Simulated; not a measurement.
According to PBEsol (plane waves, PAW), Se in the trigonal Se type structure (P3_121) relaxes to a = 4.037 Å, c = 5.123 Å. Se has 2 nearest neighbours from 2.44 Å (bent).

The Kohn–Sham gap is 0.39 eV (indirect). The valence maximum lies on the L–H line, 79 % of the way from L and the conduction minimum at H (2 equivalent valleys).

Measured, for comparison: gap (eV) 1.95 [optical gap; temperature not stated; as given in Hadeel Moustafa, Jiban Kangsabanik, Fabian Bertoldo et al., Physical Review Materials (2024), arXiv:2306.05092] against 0.39 (no spin–orbit coupling). The calculation is for a static lattice.

The cell was relaxed with PBEsol under the symmetry of its start. A crystal of weakly bound chains computed without a dispersion correction: the cell and the soft elastic constants depend strongly on that. Scalar-relativistic: spin–orbit coupling is off unless named, which matters more the heavier the elements.

Potentials: the earlier of the program's two PAW sets. The files were generated under PBE; for other functionals the program regenerates the frozen cores, and for LDA and PBEsol the local potential too.
